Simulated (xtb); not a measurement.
xtb input (GFN2-xTB):

```bash
xtb mol.xyz --gfn 2 --ohess tight --chrg 0 --uhf 2
```
mol.xyz:
```
7

C     -0.91535024    -0.05529459    -0.09536686
C      0.47264549     0.01615096     0.02793580
C      1.65650201     0.15518778     0.18540988
H     -1.11423992    -0.93577457    -0.71606973
H     -1.30333725     0.82519907    -0.59499557
H     -1.44395058    -0.17776486     0.82897371
H      2.72728015     0.25288380     0.35626892
```

Output:

```
           -------------------------------------------------
          |                Calculation Setup                |
           -------------------------------------------------

           -------------------------------------------------
          |                 G F N 2 - x T B                 |
           -------------------------------------------------

        Reference                      10.1021/acs.jctc.8b01176
      * Hamiltonian:
        H0-scaling (s, p, d)           1.850000    2.230000    2.230000
        zeta-weighting                 0.500000
      * Dispersion:
        s8                             2.700000
        a1                             0.520000
        a2                             5.000000
        s9                             5.000000
      * Repulsion:
        kExp                           1.500000    1.000000
        rExp                           1.000000
      * Coulomb:
        alpha                          2.000000
        third order                    shell-resolved
        anisotropic                    true
        a3                             3.000000
        a5                             4.000000
        cn-shift                       1.200000
        cn-exp                         4.000000
        max-rad                        5.000000

          ...................................................
          :                      SETUP                      :
          :.................................................:
          :  # basis functions                  16          :
          :  # atomic orbitals                  16          :
          :  # shells                           10          :
          :  # electrons                        16          :
          :  max. iterations                   250          :
          :  Hamiltonian                  GFN2-xTB          :
          :  restarted?                      false          :
          :  GBSA solvation                  false          :
          :  PC potential                    false          :
          :  electronic temp.          300.0000000     K    :
          :  accuracy                    1.0000000          :
          :  -> integral cutoff          0.2500000E+02      :
          :  -> integral neglect         0.1000000E-07      :
          :  -> SCF convergence          0.1000000E-05 Eh   :
          :  -> wf. convergence          0.1000000E-03 e    :
          :  Broyden damping             0.4000000          :
          :  net charge                          0          :
          :  unpaired electrons                  2          :
          ...................................................

 iter      E             dE          RMSdq      gap      omega  full diag
   1     -8.3291815 -0.832918E+01  0.502E+00    0.06       0.0  T
   2     -8.3365942 -0.741269E-02  0.285E+00    0.03       1.0  T
   3     -8.3362193  0.374814E-03  0.977E-01    0.04       1.0  T
   4     -8.3372598 -0.104044E-02  0.255E-01    0.03       1.0  T
   5     -8.3375393 -0.279534E-03  0.598E-02    0.03       1.0  T
   6     -8.3375422 -0.291876E-05  0.298E-02    0.03       1.3  T
[...]
           -------------------------------------------------

      molecular mass/u    :       40.0639707
   center of mass at/Å    :        0.4072813       0.0312106      -0.2972979
  moments of inertia/u·Å² :        0.7599008E+01   0.4957355E+02   0.5397365E+02
rotational constants/cm⁻¹ :        0.2218399E+01   0.3400530E+00   0.3123308E+00

 * 4 selected distances

     #   Z          #   Z                                           value/Å
     2   6 C        3   6 C                                       1.2965839 (max)
     1   6 C        4   1 H                                       1.0901334
     1   6 C        5   1 H                                       1.0898050 (min)
     1   6 C        6   1 H                                       1.0966286

 * 2 distinct bonds (by element types)

   Z      Z             #   av. dist./Å        max./Å        min./Å
   1 H    6 C           3     1.0921890     1.0966286     1.0898050
   6 C    6 C           1     1.2965839     1.2965839     1.2965839

           -------------------------------------------------
          |               Frequency Printout                |
           -------------------------------------------------
 projected vibrational frequencies (cm⁻¹)
eigval :       -0.00    -0.00    -0.00     0.00     0.00     0.00
eigval :      129.82   382.27   550.14   885.55   945.27   970.78
eigval :     1024.38  1337.10  1424.95  1427.87  1749.70  2814.06
eigval :     2887.09  2994.84  2998.82
 reduced masses (amu)
   1:  7.58   2:  8.23   3:  9.66   4: 10.74   5:  9.98   6: 10.65   7:  3.58   8:  8.15
   9:  4.47  10:  3.00  11:  3.92  12:  7.23  13:  8.25  14:  2.89  15:  1.58  16:  1.70
  17: 11.73  18:  1.78  19:  1.71  20:  1.67  21:  1.71
 IR intensities (km·mol⁻¹)
Molecule has no symmetry elements
It seems to be the C1 point group
   1:  6.57   2:  0.13   3:  0.82   4:  3.32   5:  0.86   6:  2.11   7:  1.02   8:  1.28
   9:  7.34  10: 16.67  11: 31.31  12:  9.73  13:  9.65  14: 10.47  15: 10.56  16: 10.60
  17: 21.76  18: 42.61  19: 19.63  20: 10.41  21: 13.00
 Raman intensities (Ä⁴*amu⁻¹)
   1:  0.00   2:  0.00   3:  0.00   4:  0.00   5:  0.00   6:  0.00   7:  0.00   8:  0.00
   9:  0.00  10:  0.00  11:  0.00  12:  0.00  13:  0.00  14:  0.00  15:  0.00  16:  0.00
  17:  0.00  18:  0.00  19:  0.00  20:  0.00  21:  0.00
 output can be read by thermo (or use thermo option).
 writing <g98.out> molden fake output.
 recommended (thermochemical) frequency scaling factor: 1.0
           -------------------------------------------------
          |             Thermodynamic Functions             |
           -------------------------------------------------

c1  symmetry found (for desy threshold:  0.10E+00) used in thermo

          ...................................................
          :                      SETUP                      :
          :.................................................:
          :  # frequencies                          15      :
          :  # imaginary freq.                       0      :
          :  linear?                             false      :
          :  only rotor calc.                    false      :
          :  symmetry                               c1      :
          :  rotational number                       1      :
          :  scaling factor                  1.0000000      :
          :  rotor cutoff                   50.0000000 cm⁻¹ :
          :  imag. cutoff                  -20.0000000 cm⁻¹ :
          :.................................................:

    mode    ω/cm⁻¹     T·S(HO)/kcal·mol⁻¹    T·S(FR)/kcal·mol⁻¹   T·S(vib)
   ------------------------------------------------------------------------
       1    129.82    -0.87915 ( 97.85%)    -0.77286 (  2.15%)    -0.87686
   ------------------------------------------------------------------------

   temp. (K)  partition function   enthalpy   heat capacity  entropy
                                   cal/mol     cal/K/mol   cal/K/mol   J/K/mol
 298.15  VIB   2.87                  877.062      6.630      5.030
         ROT  0.109E+05              888.752      2.981     21.454
         INT  0.313E+05             1765.814      9.610     26.484
         TR   0.245E+27             1481.254      4.968     36.975
         TOT                        3247.0681    14.5786    63.4584   265.5099

       T/K    H(0)-H(T)+PV         H(T)/Eh          T*S/Eh         G(T)/Eh
   ------------------------------------------------------------------------
    298.15    0.517453E-02    0.564849E-01    0.301511E-01    0.263337E-01
   ------------------------------------------------------------------------

         :::::::::::::::::::::::::::::::::::::::::::::::::::::
         ::                  THERMODYNAMIC                  ::
         :::::::::::::::::::::::::::::::::::::::::::::::::::::
         :: total free energy          -8.186695131515 Eh   ::
         ::.................................................::
         :: total energy               -8.213028875114 Eh   ::
         :: zero point energy           0.051310335742 Eh   ::
         :: G(RRHO) w/o ZPVE           -0.024976592143 Eh   ::
         :: G(RRHO) contrib.            0.026333743599 Eh   ::
         :::::::::::::::::::::::::::::::::::::::::::::::::::::

optimized geometry written to: xtbopt.xyz

           -------------------------------------------------
          | TOTAL ENERGY               -8.213028875114 Eh   |
          | TOTAL ENTHALPY             -8.156544006932 Eh   |
          | TOTAL FREE ENERGY          -8.186695131515 Eh   |
          | GRADIENT NORM               0.000515169928 Eh/α |
          | HOMO-LUMO GAP               2.975183873894 eV   |
           -------------------------------------------------

------------------------------------------------------------------------
------------------------------------------------------------------------
Note: The following floating-point exceptions are signalling: IEEE_UNDERFLOW_FLAG IEEE_DENORMAL
normal termination of xtb
 total:
 SCF:
 ANC optimizer:
 analytical hessian:
```
